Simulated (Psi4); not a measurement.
# C2H7N (dimethylamine) at HF/3-21G

Aim: the energy change on altering one bond length of C2H7N (dimethylamine) at HF/3-21G, from 2 runs. 

The calculation is run with Psi4 1.11.

**The experiment to reproduce.**

NIST CCCBDB quotes, for the gas: dipole moment 1.03 D.

How close the calculation comes is told below.

### Step 1. The molecule

C2H7N: 10 atoms, total charge 0, spin state singlet. As SMILES, `CNC`. Geometry: relaxed at PBE0-D4/def2-TZVP.

Bond lengths: C1–N2 1.445 Å, N2–C3 1.445 Å, C1–H4 1.092 Å, C1–H5 1.094 Å, C1–H6 1.104 Å, N2–H7 1.011 Å, C3–H8 1.094 Å, C3–H9 1.092 Å, C3–H10 1.104 Å. Some angles: C1–N2–C3 112.8°, C1–N2–H7 109.8°, C3–N2–H7 109.8°, N2–C1–H4 110.0°, N2–C1–H5 109.4°, N2–C1–H6 114.0°, N2–C3–H8 109.4°, N2–C3–H9 110.0°, N2–C3–H10 114.0°, H4–C1–H5 107.5°.

### Step 2. Energy and forces at HF/3-21G

job.inp reads:

```
memory 1600 mb

molecule mol {
  0 1
  C
  N 1 R2
  C 2 R3 1 A3
  H 1 R4 2 A4 3 D4
  H 1 R5 4 A5 2 D5
  H 1 R6 4 A6 5 D6
  H 2 R7 3 A7 1 D7
  H 3 R8 2 A8 7 D8
  H 3 R9 8 A9 2 D9
  H 3 R10 9 A10 8 D10

  R2 = 1.444542
  R3 = 1.444534
  A3 = 112.76565
  R4 = 1.091842
  A4 = 109.98429
  D4 = -176.77548
  R5 = 1.094215
  A5 = 107.54271
  D5 = 119.09533
  R6 = 1.103831
  A6 = 108.31268
  D6 = 115.70096
  R7 = 1.011316
  A7 = 109.8235
  D7 = -122.83894
  R8 = 1.094155
  A8 = 109.43613
  D8 = 171.86239
  R9 = 1.091937
  A9 = 107.53998
  D9 = 119.44461
  R10 = 1.103848
  A10 = 108.30854
  D10 = -115.70527
  symmetry c1
  no_reorient
  no_com
}

set basis 3-21G
set puream true
set e_convergence 1e-09
set d_convergence 1e-08
set scf_type pk

e_tot, wfn = gradient("scf", return_wfn=True)
```

Launch:

```sh
$ psi4 job.inp job.out -n 1
```

job.out:

```text
[...]
  Running in c1 symmetry.
[...]
  Nuclear repulsion =   84.520066528318097
[...]
  Multiplicity = 1
[...]
  Nalpha       = 13
  Nbeta        = 13
[...]
    Number of basis functions: 41
[...]
   @RHF iter   1:  -133.44122247730948   -6.34306e-01   7.02909e-03 ADIIS/DIIS
[...]
   @RHF iter  10:  -133.49294787968242   -3.41061e-12   4.32196e-09 DIIS
[...]
    Orbital Energies [Eh]
    ---------------------
    Doubly Occupied:
       1A    -15.457397     2A    -11.182157     3A    -11.181710
       4A     -1.203851     5A     -0.946446     6A     -0.851144
       7A     -0.660011     8A     -0.612146     9A     -0.588777
      10A     -0.534635    11A     -0.503562    12A     -0.501583
      13A     -0.352446
[...]
  @RHF Final Energy:  -133.49294787968242
   => Energetics <=
    Nuclear Repulsion Energy =             84.5200665283180967
    One-Electron Energy =                -346.8742972704307590
    Two-Electron Energy =                 128.8612828624302722
    Total Energy =                       -133.4929478796824185
[...]
 Multipole Moments:
 ------------------------------------------------------------------------------------
     Multipole            Electronic (a.u.)      Nuclear  (a.u.)        Total (a.u.)
 ------------------------------------------------------------------------------------
 L = 1.  Multiply by 2.5417464519 to convert [e a0] to [Debye]
 Dipole X            :         -0.0975059            0.5456408            0.4481349
 Dipole Y            :          1.0761302           -1.2752744           -0.1991442
 Dipole Z            :          0.7152413           -0.8476564           -0.1324151
 Magnitude           :                                                    0.5079538
[...]
  -Total Gradient:
     Atom            X                  Y                   Z
    ------   -----------------  -----------------  -----------------
       1        0.005054048908    -0.001757856512     0.025476901932
       2       -0.014841200462    -0.011114291654    -0.007388301840
       3        0.005008454574     0.022795869701    -0.011562595772
       4        0.000195071609     0.005838656328    -0.002054692849
       5       -0.005944122979    -0.002668892897    -0.002310413011
       6        0.004939375690    -0.003858275123    -0.003324641827
       7        0.006351489621    -0.001900352418    -0.001256992337
       8       -0.005917670299    -0.003142336237    -0.001549461514
       9        0.000198870058     0.000366824434     0.006238404529
      10        0.004955683280    -0.004559345622    -0.002268207313
[...]
```

Wall time 2.6 s (1 thread of Intel Xeon Platinum 8259CL at 2.50GHz (Skylake/Cascade Lake), shared host); peak memory 0.18 GiB.

### Step 3. The distorted shape: a single-point energy at HF/3-21G

input.json reads:

```json
{
  "schema_name": "qcschema_input",
  "schema_version": 1,
  "molecule": {
    "schema_name": "qcschema_molecule",
    "schema_version": 2,
    "symbols": ["C", "N", "C", "H", "H", "H", "H", "H", "H", "H"],
    "geometry": [-2.25003454, -0.03122206, -1.19552389, -1.50019121, -1.13047574, 1.18798767, 1.1561968, -1.7531405, 1.27491507, -4.2416169, 0.50394838, -1.12976143, -2.03082631, -1.43358781, -2.69917897, -1.13830866, 1.6464768, -1.74373344, -1.93331644, 0.06250836, 2.61680959, 1.55776361, -3.24772489, -0.09627021, 1.65054916, -2.47463793, 3.14385421, 3.04945105, 0.64949887, 0.61642866],
    "molecular_charge": 0,
    "molecular_multiplicity": 1,
    "fix_symmetry": "c1",
    "fix_com": true,
    "fix_orientation": true
  },
  "driver": "energy",
  "model": {
    "method": "scf",
    "basis": "3-21G"
  },
  "keywords": {
    "puream": true,
    "e_convergence": 1e-09,
    "d_convergence": 1e-08,
    "scf_type": "pk",
    "scf_properties": ["LOWDIN_CHARGES", "MAYER_INDICES", "WIBERG_LOWDIN_INDICES"]
  }
}
```

Launch:

```sh
$ psi4 --qcschema input.json -n 1 --memory 1600MB
```

stdout:

```text
[...]
  Running in c1 symmetry.
[...]
  Nuclear repulsion =   82.958144769355826
[...]
  Multiplicity = 1
[...]
  Nalpha       = 13
  Nbeta        = 13
[...]
    Number of basis functions: 41
[...]
   @RHF iter   1:  -133.36358997668410   -8.26884e-01   6.69688e-03 ADIIS/DIIS
[...]
   @RHF iter  11:  -133.41610190655263   -1.87583e-12   4.37350e-09 DIIS
[...]
    Orbital Energies [Eh]
    ---------------------
    Doubly Occupied:
       1A    -15.481702     2A    -11.236871     3A    -11.188628
       4A     -1.217215     5A     -0.945249     6A     -0.845977
       7A     -0.670126     8A     -0.610514     9A     -0.582519
      10A     -0.521877    11A     -0.514716    12A     -0.464320
      13A     -0.340827
[...]
  @RHF Final Energy:  -133.41610190655263
   => Energetics <=
    Nuclear Repulsion Energy =             82.9581447693558260
    One-Electron Energy =                -343.5074097642795437
    Two-Electron Energy =                 127.1331630883710915
    Total Energy =                       -133.4161019065526261
[...]
 Multipole Moments:
 ------------------------------------------------------------------------------------
     Multipole            Electronic (a.u.)      Nuclear  (a.u.)        Total (a.u.)
 ------------------------------------------------------------------------------------
 L = 1.  Multiply by 2.5417464519 to convert [e a0] to [Debye]
 Dipole X            :         20.0192657          -20.1506694           -0.1314037
 Dipole Y            :         23.0781148          -22.9130238            0.1650910
 Dipole Z            :         -9.4690430            9.5004092            0.0313662
 Magnitude           :                                                    0.2133209
[...]
```

The result, in JSON:

```text
{
 "driver": "energy",
 "model": {
  "method": "scf",
  "basis": "3-21G"
 },
 "success": true,
 "return_result": -133.41610190655263,
 "properties": {
  "calcinfo_nbasis": 41,
  "calcinfo_nmo": 41,
  "calcinfo_nalpha": 13,
  "calcinfo_nbeta": 13,
  "calcinfo_natom": 10,
  "nuclear_repulsion_energy": 82.95814476935583,
  "return_energy": -133.41610190655263,
  "scf_one_electron_energy": -343.50740976427954,
  "scf_two_electron_energy": 127.13316308837109,
  "scf_dipole_moment": [-0.13140365895378991, 0.16509099661809046, 0.03136616351843102],
  "scf_total_energy": -133.41610190655263,
  "scf_iterations": 11
 }
}
```

Wall time 2.5 s (1 thread of Intel Xeon Platinum 8259CL at 2.50GHz (Skylake/Cascade Lake), shared host); peak memory 0.18 GiB.

### Step 4. Summary of results

At HF/3-21G:

| quantity | value |
| --- | --- |
| first shape: total energy | -133.49295 Eh |
| first shape: dipole moment | 1.29 D |
| first shape: HOMO energy | -9.59 eV |
| first shape: LUMO energy | 7.16 eV |
| first shape: HOMO–LUMO gap | 16.75 eV |
| first shape: largest force on an atom | 1.339 eV/Å |
| distorted shape: total energy | -133.41610 Eh |
| distorted shape: dipole moment | 0.54 D |
| distorted shape: HOMO energy | -9.27 eV |
| distorted shape: LUMO energy | 5.03 eV |
| distorted shape: HOMO–LUMO gap | 14.30 eV |
| energy change with the C3–H10 bond stretched from 1.104 to 1.656 Å | 2.091 eV |

**Reading.** With the C3–H10 bond stretched from 1.104 to 1.656 Å the energy rises by 2.09 eV (202 kJ/mol). The first shape isn't relaxed at this level, so the change isn't measured from a minimum. The largest force (first shape) is 1.34 eV/Å: the shape isn't a stationary point for this species at this level. Experiment gives 1.03 D for the dipole moment (NIST CCCBDB), so the computed value is 0.26 D (25 %) too high.
